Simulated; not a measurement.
**BS (doublet): wave-function methods side by side at distance B1–S2 = 1.261 Å, 6-31G**

How much of the correlation energy of BS (doublet) does each wave-function method recover here?

The runs use an electronic-structure code, Gaussian basis; 6-31G, core rule «outside noble gas», up to 6 orbitals frozen.

Plan: UHF; CCSD(T) on ROHF; CCSD(T) on UHF; BCCD(T) on ROHF; CISD; CCSDT(Q) on ROHF; CCSDT(Q) on UHF; CISDTQ; CCSDTQ on ROHF; CCSDTQ on UHF; CASSCF and MRCISD+Q, 3 electrons in 3 orbitals; CASSCF and NEVPT2, 3 electrons in 3 orbitals; CASSCF and MRCISD+Q, 9 electrons in 8 orbitals; CASSCF and NEVPT2, 9 electrons in 8 orbitals; Full CI.

25 further runs of the same task are left out: 2 for a known fault of the program, 14 that didn't finish, 9 set aside as unsound or not needed.

## Step 1: What is computed

The geometry derives from a PBE0/def2-TZVP stationary point (not a proven minimum). One bond is set to the value named and the two fragments are kept rigid.

2 atoms, charge 0, spin multiplicity 2.

Atoms are counted from 1 here; the program's logs count them from 0.

Bond lengths: B1–S2 1.261 Å.

In the tables R marks a restricted open-shell determinant and U an unrestricted one; 'pair' is the active space of 3 electrons in 3 orbitals; 'valence' is the active space of 9 electrons in 8 orbitals; energies count from the table's Hartree-Fock row.

## Step 2: UHF

Input file in.yaml:

```yaml
crystal:
  periodic: [false, false, false]
  atoms:
    - {symbol: B, position_ang: [0.000000, 0.000000, 0.000000]}
    - {symbol: S, position_ang: [0.000000, 0.000000, 1.261000]}
basis:
  gaussian: {orbitals: 6-31G}
magnetization: {spin_polarized: true, initial_magnetization: 1}
hamiltonian: {xc: hf}
output: {orbitals: {seedname: orbitals}}
```

Run with:

```console
$ dft run in.yaml --threads 1 --pin off --events-out ev --progress --plain --max-ram 2393MiB
```

The program printed:

```text
Functional definition: HF
  name "HF"
  cite "Fock, Z. Phys. 61, 126 (1930) doi:10.1007/BF01340294"
  parent pbe
  exchange = exact_x
  correlation = 0
266 factors; integrals over basis functions are off by at most 6.9e-5 eV
mean field evaluation 1: about -11478.5674 eV, gradient 8.8e0 eV
mean field evaluation 2: about -11478.7996 eV, gradient 9.3e0 eV
mean field evaluation 4: about -11479.9404 eV, gradient 2.4e0 eV
mean field evaluation 8: about -11480.1045 eV, gradient 3.4e-1 eV
mean field evaluation 16: about -11480.1085 eV, gradient 3.8e-5 eV
mean field -11480.10853003 eV, -421.8862069817 hartree, gradient 3.8e-5 eV, S^2 0.794385; 0 other end points of the search recorded, 0 dependent functions left out
reference -11480.10853003 eV, -421.8862069817 hartree; 11, 10 occupied and 11, 12 virtual orbitals, 266 factors
Total energy: -11480.10853003 eV, -421.8862069817 hartree
```

Run time: 0.12 s. Hardware: 1 thread of Arm Neoverse V2, shared host.

From the report: ⟨S²⟩ of the determinant 0.794 (pure doublet: 0.75).

## Step 3: CCSD(T) on ROHF

Input file in.yaml:

```yaml
crystal:
  periodic: [false, false, false]
  atoms:
    - {symbol: B, position_ang: [0.000000, 0.000000, 0.000000]}
    - {symbol: S, position_ang: [0.000000, 0.000000, 1.261000]}
basis:
  gaussian: {orbitals: 6-31G}
magnetization: {spin_polarized: false, initial_magnetization: 1}
correlation: {method: ccsd_t, electrons: outside_noble_gas}
```

Launched as before.

The program printed (excerpt; [...] marks lines left out):

```text
Functional definition: HF
  name "HF"
  cite "Fock, Z. Phys. 61, 126 (1930) doi:10.1007/BF01340294"
  parent pbe
[...]
266 factors; integrals over basis functions are off by at most 6.9e-5 eV
[...]
mean field -11480.00517687 eV, -421.8824088231 hartree, gradient 1.9e-6 eV, S^2 0.750000; 0 other end points of the search recorded, 0 dependent functions left out
[...]
6 core orbitals not correlated: weight in the atoms' cores, before any rotation towards them, 1.000 or more for the frozen orbitals, at most 0.000 for the correlated occupied ones
reference -11480.00517687 eV, -421.8824088231 hartree; 5, 4 occupied and 11, 12 virtual orbitals, 266 factors
second order -2.37309781 eV of doubles, -0.02768907 eV of singles
cycle   1  -2.56828513 eV  change   -1.7e-1 eV  update   6.6e-2
[...]
cycle  10  -2.75554469 eV  change   -6.4e-6 eV  update   1.1e-5
perturbative correction -0.07971696 eV, -0.0029295441 hartree
Total energy: -11482.84043853 eV, -421.9866027670 hartree
```

Run time: 0.33 s. Hardware: 1 thread of Arm Neoverse V2, shared host.

From the report: correlation -2.8353 eV; T1 0.025; largest double amplitude 0.07.

## Step 4: CCSD(T) on UHF

in.yaml, as its differences from that of step 3:

```diff
@@ -7,3 +7,3 @@
   gaussian: {orbitals: 6-31G}
-magnetization: {spin_polarized: false, initial_magnetization: 1}
+magnetization: {spin_polarized: true, initial_magnetization: 1}
 correlation: {method: ccsd_t, electrons: outside_noble_gas}
```

Same command.

The program printed (excerpt; [...] marks lines left out):

```text
Functional definition: HF
  name "HF"
  cite "Fock, Z. Phys. 61, 126 (1930) doi:10.1007/BF01340294"
  parent pbe
[...]
266 factors; integrals over basis functions are off by at most 6.9e-5 eV
[...]
mean field -11480.10853003 eV, -421.8862069817 hartree, gradient 1.7e-6 eV, S^2 0.794386; 0 other end points of the search recorded, 0 dependent functions left out
6 core orbitals not correlated: weight in the atoms' cores, before any rotation towards them, 1.000 or more for the frozen orbitals, at most 0.000 for the correlated occupied ones
reference -11480.10853003 eV, -421.8862069817 hartree; 5, 4 occupied and 11, 12 virtual orbitals, 266 factors
second order -2.30959323 eV of doubles, -0.00000000 eV of singles
cycle   1  -2.46616731 eV  change   -1.6e-1 eV  update   6.1e-2
[...]
cycle  10  -2.65232279 eV  change   -4.8e-6 eV  update   8.1e-6
perturbative correction -0.07771682 eV, -0.0028560404 hartree
Total energy: -11482.83856964 eV, -421.9865340868 hartree
```

Run time: 0.3 s. Hardware: 1 thread of Arm Neoverse V2, shared host.

From the report: ⟨S²⟩ of the determinant 0.794 (pure doublet: 0.75); correlation -2.7300 eV; T1 0.021; largest double amplitude 0.07.

## Step 5: BCCD(T) on ROHF

Input file in.yaml:

```yaml
crystal:
  periodic: [false, false, false]
  atoms:
    - {symbol: B, position_ang: [0.000000, 0.000000, 0.000000]}
    - {symbol: S, position_ang: [0.000000, 0.000000, 1.261000]}
basis:
  gaussian: {orbitals: 6-31G}
magnetization: {spin_polarized: false, initial_magnetization: 1}
correlation: {method: bccd_t, electrons: outside_noble_gas}
```

The command is unchanged.

The program printed (excerpt; [...] marks lines left out):

```text
Functional definition: HF
  name "HF"
  cite "Fock, Z. Phys. 61, 126 (1930) doi:10.1007/BF01340294"
  parent pbe
[...]
266 factors; integrals over basis functions are off by at most 6.9e-5 eV
[...]
mean field -11480.00517687 eV, -421.8824088231 hartree, gradient 1.9e-6 eV, S^2 0.750000; 0 other end points of the search recorded, 0 dependent functions left out
[...]
6 core orbitals not correlated: weight in the atoms' cores, before any rotation towards them, 1.000 or more for the frozen orbitals, at most 0.000 for the correlated occupied ones
reference -11480.00517687 eV, -421.8824088231 hartree; 5, 4 occupied and 11, 12 virtual orbitals, 266 factors
second order -2.37309781 eV of doubles, -0.02768907 eV of singles
cycle   1  -2.57827273 eV  change   -1.8e-1 eV  update   6.7e-2
[...]
cycle  10  -2.73925986 eV  change   -6.0e-6 eV  update   6.6e-6
perturbative correction -0.09494949 eV, -0.0034893294 hartree
Total energy: -11482.83938622 eV, -421.9865640955 hartree
```

Wall time 0.39 s (1 thread of Arm Neoverse V2, shared host).

From the report: correlation -2.8342 eV; largest double amplitude 0.07.

## Step 6: CISD

in.yaml, as its differences from that of step 5:

```diff
@@ -8,2 +8,2 @@
 magnetization: {spin_polarized: false, initial_magnetization: 1}
-correlation: {method: bccd_t, electrons: outside_noble_gas}
+correlation: {active_space: {ras: {orbitals: [4, 1, 11], electrons: 9, max_holes: 2, max_particles: 2}, fixed_orbitals: true}}
```

Launched as before.

The program printed:

```text
Functional definition: HF
  name "HF"
  cite "Fock, Z. Phys. 61, 126 (1930) doi:10.1007/BF01340294"
  parent pbe
  exchange = exact_x
  correlation = 0
266 factors; integrals over basis functions are off by at most 6.9e-5 eV
mean field evaluation 1: about -11478.5860 eV, gradient 1.0e1 eV
mean field evaluation 2: about -11478.8177 eV, gradient 1.1e1 eV
mean field evaluation 4: about -11479.9748 eV, gradient 1.8e0 eV
mean field evaluation 8: about -11480.0051 eV, gradient 1.2e-1 eV
mean field -11480.00517687 eV, -421.8824088231 hartree, gradient 1.9e-6 eV, S^2 0.750000; 0 other end points of the search recorded, 0 dependent functions left out
reference -11480.00517687 eV, -421.8824088231 hartree; 11, 10 occupied and 11, 12 virtual orbitals, 266 factors
state -11482.64792092 eV, -421.9795278754 hartree
Total energy: -11482.64792092 eV, -421.9795278754 hartree
```

Run time: 0.45 s. Hardware: 1 thread of Arm Neoverse V2, shared host.

From the report: 1,454 determinants.

## Step 7: CCSDT(Q) on ROHF

in.yaml, as its differences from that of step 6:

```diff
@@ -8,2 +8,2 @@
 magnetization: {spin_polarized: false, initial_magnetization: 1}
-correlation: {active_space: {ras: {orbitals: [4, 1, 11], electrons: 9, max_holes: 2, max_particles: 2}, fixed_orbitals: true}}
+correlation: {method: ccsdt_q, electrons: outside_noble_gas}
```

The command is unchanged.

The program printed (excerpt; [...] marks lines left out):

```text
Functional definition: HF
  name "HF"
  cite "Fock, Z. Phys. 61, 126 (1930) doi:10.1007/BF01340294"
  parent pbe
[...]
443 factors; integrals over basis functions are off by at most 6.0e-8 eV
[...]
mean field -11480.00526744 eV, -421.8824121515 hartree, gradient 2.0e-6 eV, S^2 0.750000; 0 other end points of the search recorded, 0 dependent functions left out
[...]
6 core orbitals not correlated: weight in the atoms' cores, before any rotation towards them, 1.000 or more for the frozen orbitals, at most 0.000 for the correlated occupied ones
reference -11480.00526744 eV, -421.8824121515 hartree; 5, 4 occupied and 11, 12 virtual orbitals, 443 factors
second order -2.37311156 eV of doubles, -0.02768906 eV of singles
cycle   1  -2.56828725 eV  change   -1.7e-1 eV  update   7.3e-2
[...]
cycle  15  -2.85040150 eV  change    3.4e-7 eV  update   2.3e-7
perturbative correction 0.00088763 eV, 0.0000326199 hartree
Total energy: -11482.85478131 eV, -421.9871298547 hartree
```

Run time: 2.6 s. Hardware: 1 thread of Arm Neoverse V2, shared host.

From the report: correlation -2.8495 eV; T1 0.023; largest double amplitude 0.07.

## Step 8: CCSDT(Q) on UHF

in.yaml, as its differences from that of step 7:

```diff
@@ -7,3 +7,3 @@
   gaussian: {orbitals: 6-31G}
-magnetization: {spin_polarized: false, initial_magnetization: 1}
+magnetization: {spin_polarized: true, initial_magnetization: 1}
 correlation: {method: ccsdt_q, electrons: outside_noble_gas}
```

The command is unchanged.

The program printed (excerpt; [...] marks lines left out):

```text
Functional definition: HF
  name "HF"
  cite "Fock, Z. Phys. 61, 126 (1930) doi:10.1007/BF01340294"
  parent pbe
[...]
443 factors; integrals over basis functions are off by at most 6.0e-8 eV
[...]
mean field -11480.10861992 eV, -421.8862102849 hartree, gradient 1.7e-6 eV, S^2 0.794385; 0 other end points of the search recorded, 0 dependent functions left out
6 core orbitals not correlated: weight in the atoms' cores, before any rotation towards them, 1.000 or more for the frozen orbitals, at most 0.000 for the correlated occupied ones
reference -11480.10861992 eV, -421.8862102849 hartree; 5, 4 occupied and 11, 12 virtual orbitals, 443 factors
second order -2.30960733 eV of doubles, -0.00000000 eV of singles
cycle   1  -2.46617032 eV  change   -1.6e-1 eV  update   6.7e-2
[...]
cycle  15  -2.74690695 eV  change    4.3e-7 eV  update   2.6e-7
perturbative correction -0.00040953 eV, -0.0000150498 hartree
Total energy: -11482.85593640 eV, -421.9871723034 hartree
```

Run time: 2.3 s. Hardware: 1 thread of Arm Neoverse V2, shared host.

From the report: ⟨S²⟩ of the determinant 0.794 (pure doublet: 0.75); correlation -2.7473 eV; T1 0.020; largest double amplitude 0.07.

## Step 9: CISDTQ

Input file in.yaml:

```yaml
crystal:
  periodic: [false, false, false]
  atoms:
    - {symbol: B, position_ang: [0.000000, 0.000000, 0.000000]}
    - {symbol: S, position_ang: [0.000000, 0.000000, 1.261000]}
basis:
  gaussian: {orbitals: 6-31G}
magnetization: {spin_polarized: false, initial_magnetization: 1}
correlation: {active_space: {ras: {orbitals: [4, 1, 11], electrons: 9, max_holes: 4, max_particles: 4}, fixed_orbitals: true}}
```

Same command.

The program printed:

```text
Functional definition: HF
  name "HF"
  cite "Fock, Z. Phys. 61, 126 (1930) doi:10.1007/BF01340294"
  parent pbe
  exchange = exact_x
  correlation = 0
266 factors; integrals over basis functions are off by at most 6.9e-5 eV
mean field evaluation 1: about -11478.5860 eV, gradient 1.0e1 eV
mean field evaluation 2: about -11478.8177 eV, gradient 1.1e1 eV
mean field evaluation 4: about -11479.9748 eV, gradient 1.8e0 eV
mean field evaluation 8: about -11480.0051 eV, gradient 1.2e-1 eV
mean field -11480.00517687 eV, -421.8824088231 hartree, gradient 1.9e-6 eV, S^2 0.750000; 0 other end points of the search recorded, 0 dependent functions left out
reference -11480.00517687 eV, -421.8824088231 hartree; 11, 10 occupied and 11, 12 virtual orbitals, 266 factors
state -11482.84741638 eV, -421.9868591983 hartree
Total energy: -11482.84741638 eV, -421.9868591983 hartree
```

Wall time 2 s (1 thread of Arm Neoverse V2, shared host).

From the report: 130,958 determinants.

## Step 10: CCSDTQ on ROHF

in.yaml, as its differences from that of step 9:

```diff
@@ -8,2 +8,2 @@
 magnetization: {spin_polarized: false, initial_magnetization: 1}
-correlation: {active_space: {ras: {orbitals: [4, 1, 11], electrons: 9, max_holes: 4, max_particles: 4}, fixed_orbitals: true}}
+correlation: {method: ccsdtq, electrons: outside_noble_gas}
```

The command is unchanged.

The program printed (excerpt; [...] marks lines left out):

```text
Functional definition: HF
  name "HF"
  cite "Fock, Z. Phys. 61, 126 (1930) doi:10.1007/BF01340294"
  parent pbe
[...]
443 factors; integrals over basis functions are off by at most 6.0e-8 eV
[...]
mean field -11480.00526744 eV, -421.8824121515 hartree, gradient 2.0e-6 eV, S^2 0.750000; 0 other end points of the search recorded, 0 dependent functions left out
[...]
6 core orbitals not correlated: weight in the atoms' cores, before any rotation towards them, 1.000 or more for the frozen orbitals, at most 0.000 for the correlated occupied ones
reference -11480.00526744 eV, -421.8824121515 hartree; 5, 4 occupied and 11, 12 virtual orbitals, 443 factors
second order -2.37311156 eV of doubles, -0.02768906 eV of singles
cycle   1  -2.56828725 eV  change   -1.7e-1 eV  update   7.3e-2
[...]
cycle  16  -2.84989870 eV  change   -5.5e-7 eV  update   3.6e-7
Total energy: -11482.85516614 eV, -421.9871439969 hartree
```

Run time: 20 s. Hardware: 1 thread of Arm Neoverse V2, shared host; peak memory 0.28 GiB.

From the report: correlation -2.8499 eV; T1 0.023; largest double amplitude 0.07.

## Step 11: CCSDTQ on UHF

in.yaml, as its differences from that of step 10:

```diff
@@ -7,3 +7,3 @@
   gaussian: {orbitals: 6-31G}
-magnetization: {spin_polarized: false, initial_magnetization: 1}
+magnetization: {spin_polarized: true, initial_magnetization: 1}
 correlation: {method: ccsdtq, electrons: outside_noble_gas}
```

Same command.

The program printed (excerpt; [...] marks lines left out):

```text
Functional definition: HF
  name "HF"
  cite "Fock, Z. Phys. 61, 126 (1930) doi:10.1007/BF01340294"
  parent pbe
[...]
443 factors; integrals over basis functions are off by at most 6.0e-8 eV
[...]
mean field -11480.10861992 eV, -421.8862102849 hartree, gradient 1.7e-6 eV, S^2 0.794385; 0 other end points of the search recorded, 0 dependent functions left out
6 core orbitals not correlated: weight in the atoms' cores, before any rotation towards them, 1.000 or more for the frozen orbitals, at most 0.000 for the correlated occupied ones
reference -11480.10861992 eV, -421.8862102849 hartree; 5, 4 occupied and 11, 12 virtual orbitals, 443 factors
second order -2.30960733 eV of doubles, -0.00000000 eV of singles
cycle   1  -2.46617032 eV  change   -1.6e-1 eV  update   6.7e-2
[...]
cycle  16  -2.74666700 eV  change   -6.2e-7 eV  update   4.2e-7
Total energy: -11482.85528692 eV, -421.9871484354 hartree
```

Wall time 20 s (1 thread of Arm Neoverse V2, shared host); peak memory 0.28 GiB.

From the report: ⟨S²⟩ of the determinant 0.794 (pure doublet: 0.75); correlation -2.7467 eV; T1 0.019; largest double amplitude 0.07.

## Step 12: CASSCF and MRCISD+Q, 3 electrons in 3 orbitals

Input file in.yaml:

```yaml
crystal:
  periodic: [false, false, false]
  atoms:
    - {symbol: B, position_ang: [0.000000, 0.000000, 0.000000]}
    - {symbol: S, position_ang: [0.000000, 0.000000, 1.261000]}
basis:
  gaussian: {orbitals: 6-31G}
magnetization: {spin_polarized: false, initial_magnetization: 1}
correlation: {method: fic_mrcisd_q, electrons: outside_noble_gas, active_space: {window: {electrons: 3, orbitals: 3}}}
```

The command is unchanged.

The program printed (excerpt; [...] marks lines left out):

```text
Functional definition: HF
  name "HF"
  cite "Fock, Z. Phys. 61, 126 (1930) doi:10.1007/BF01340294"
  parent pbe
[...]
266 factors; integrals over basis functions are off by at most 6.9e-5 eV
[...]
mean field -11480.00517687 eV, -421.8824088231 hartree, gradient 1.9e-6 eV, S^2 0.750000; 0 other end points of the search recorded, 0 dependent functions left out
reference -11480.00517687 eV, -421.8824088231 hartree; 11, 10 occupied and 11, 12 virtual orbitals, 266 factors
state -11480.39887471 eV, -421.8968769518 hartree
contracted CI cycle   1: correlation 0.00000000 eV, 0.0000000000 hartree, residual 1.09e1 eV
contracted CI cycle   2: correlation -2.16248531 eV, -0.0794698695 hartree, residual 2.08e0 eV
contracted CI cycle   3: correlation -2.28076974 eV, -0.0838167419 hartree, residual 6.60e-1 eV
contracted CI cycle   4: correlation -2.29141894 eV, -0.0842080929 hartree, residual 2.16e-1 eV
contracted CI cycle   5: correlation -2.29253470 eV, -0.0842490962 hartree, residual 7.11e-2 eV
contracted CI cycle   6: correlation -2.29265178 eV, -0.0842533987 hartree, residual 2.39e-2 eV
contracted CI cycle   7: correlation -2.29266857 eV, -0.0842540158 hartree, residual 9.21e-3 eV
contracted CI cycle   8: correlation -2.29267126 eV, -0.0842541147 hartree, residual 3.02e-3 eV
contracted CI cycle   9: correlation -2.29267148 eV, -0.0842541229 hartree, residual 8.35e-4 eV
state -11480.39887471 eV, -421.8968769518 hartree; corrected -11482.82641506 eV, -421.9860874141 hartree
Total energy: -11482.82641506 eV, -421.9860874141 hartree
```

It took 0.45 s on 1 thread of Arm Neoverse V2, shared host.

From the report: 5 determinants; active occupations 1.96, 1.00, 0.04.

## Step 13: CASSCF and NEVPT2, 3 electrons in 3 orbitals

Input file in.yaml:

```yaml
crystal:
  periodic: [false, false, false]
  atoms:
    - {symbol: B, position_ang: [0.000000, 0.000000, 0.000000]}
    - {symbol: S, position_ang: [0.000000, 0.000000, 1.261000]}
basis:
  gaussian: {orbitals: 6-31G}
magnetization: {spin_polarized: false, initial_magnetization: 1}
correlation: {method: sc_nevpt2, electrons: outside_noble_gas, active_space: {window: {electrons: 3, orbitals: 3}}}
```

Same command.

The program printed:

```text
Functional definition: HF
  name "HF"
  cite "Fock, Z. Phys. 61, 126 (1930) doi:10.1007/BF01340294"
  parent pbe
  exchange = exact_x
  correlation = 0
266 factors; integrals over basis functions are off by at most 6.9e-5 eV
mean field evaluation 1: about -11478.5860 eV, gradient 1.0e1 eV
mean field evaluation 2: about -11478.8177 eV, gradient 1.1e1 eV
mean field evaluation 4: about -11479.9748 eV, gradient 1.8e0 eV
mean field evaluation 8: about -11480.0051 eV, gradient 1.2e-1 eV
mean field -11480.00517687 eV, -421.8824088231 hartree, gradient 1.9e-6 eV, S^2 0.750000; 0 other end points of the search recorded, 0 dependent functions left out
reference -11480.00517687 eV, -421.8824088231 hartree; 11, 10 occupied and 11, 12 virtual orbitals, 266 factors
state -11480.39887471 eV, -421.8968769518 hartree
state -11480.39887471 eV, -421.8968769518 hartree; corrected -11482.52673569 eV, -421.9750744004 hartree
Total energy: -11482.52673569 eV, -421.9750744004 hartree
```

Wall time 0.24 s (1 thread of Arm Neoverse V2, shared host).

From the report: 5 determinants; active occupations 1.96, 1.00, 0.04.

## Step 14: CASSCF and MRCISD+Q, 9 electrons in 8 orbitals

Input file in.yaml:

```yaml
crystal:
  periodic: [false, false, false]
  atoms:
    - {symbol: B, position_ang: [0.000000, 0.000000, 0.000000]}
    - {symbol: S, position_ang: [0.000000, 0.000000, 1.261000]}
basis:
  gaussian: {orbitals: 6-31G}
magnetization: {spin_polarized: false, initial_magnetization: 1}
correlation: {method: fic_mrcisd_q, electrons: outside_noble_gas, active_space: {window: {electrons: 9, orbitals: 8}, shells: [{species: B, l: s, shell: 2}, {species: B, l: p, shell: 2}, {species: S, l: s, shell: 3}, {species: S, l: p, shell: 3}]}}
```

The command is unchanged.

The program printed (excerpt; [...] marks lines left out):

```text
Functional definition: HF
  name "HF"
  cite "Fock, Z. Phys. 61, 126 (1930) doi:10.1007/BF01340294"
  parent pbe
[...]
443 factors; integrals over basis functions are off by at most 6.0e-8 eV
[...]
mean field -11480.00526744 eV, -421.8824121515 hartree, gradient 2.0e-6 eV, S^2 0.750000; 0 other end points of the search recorded, 0 dependent functions left out
reference -11480.00526744 eV, -421.8824121515 hartree; 11, 10 occupied and 11, 12 virtual orbitals, 443 factors
state -11481.91039658 eV, -421.9524243558 hartree
contracted CI cycle   1: correlation 0.00000000 eV, 0.0000000000 hartree, residual 6.69e0 eV
contracted CI cycle   2: correlation -0.88052105 eV, -0.0323585516 hartree, residual 1.34e0 eV
contracted CI cycle   3: correlation -0.91537110 eV, -0.0336392674 hartree, residual 2.84e-1 eV
contracted CI cycle   4: correlation -0.91693295 eV, -0.0336966644 hartree, residual 6.32e-2 eV
contracted CI cycle   5: correlation -0.91701194 eV, -0.0336995671 hartree, residual 1.41e-2 eV
contracted CI cycle   6: correlation -0.91701541 eV, -0.0336996949 hartree, residual 3.00e-3 eV
contracted CI cycle   7: correlation -0.91701557 eV, -0.0336997004 hartree, residual 6.79e-4 eV
state -11481.91039658 eV, -421.9524243558 hartree; corrected -11482.84652446 eV, -421.9868264211 hartree
Total energy: -11482.84652446 eV, -421.9868264211 hartree
Checks for a lower state left out: starts, orbital_swaps
```

It took 2.3 s on 1 thread of Arm Neoverse V2, shared host.

From the report: 1,000 determinants; active occupations 2.00, 1.98, 1.96, 1.96, 1.00, 0.05, 0.05, 0.01.

[end of part 1 of 2]
